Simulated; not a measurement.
# Chalcopyrite ZnSiP₂

The numbers are results of PBEsol (plane waves, PAW), not measurements.

Settings: plane-wave cutoff 520 eV, 10×10×10 k mesh, Fermi–Dirac smearing 0.01 eV, scalar-relativistic PAW data made under PBE.

Cell (relaxed at this level):

```
ZnP2Si
1.0
   -2.67643     2.67643     5.22211
    2.67643    -2.67643     5.22211
    2.67643     2.67643    -5.22211
Zn Si P
2 2 4
Direct
  0.00000   0.00000   0.00000
  0.75000   0.25000   0.50000
  0.50000   0.50000   0.00000
  0.25000   0.75000   0.50000
  0.87500   0.86044   0.48544
  0.13956   0.62500   0.01456
  0.37500   0.38956   0.51456
  0.61044   0.12500   0.98544
```

```
Item                                                   Value
------------------------------------------  ----------------
bulk modulus                                        92.6 GPa
band gap                                    1.16 eV (direct)
pressure derivative B′ of the bulk modulus               4.5
```

Measured, for comparison: band gap 2.1 eV (temperature not stated, no zero-point or thermal correction, single crystal, optical, our sources range from 2.07 to 2.30; as tabulated in Martinez et al. (2015), arXiv:1506.05371). Computed (rounded) less measured: band gap -0.94 eV (-0.91 eV to -1.14 eV over the range).

Note: the bulk modulus comes from volumes at which shape and atoms were relaxed.

The computed numbers hold no vibrational or temperature effects.

Computing time: around 29 core-minutes (rough).

The program is a first-principles code.
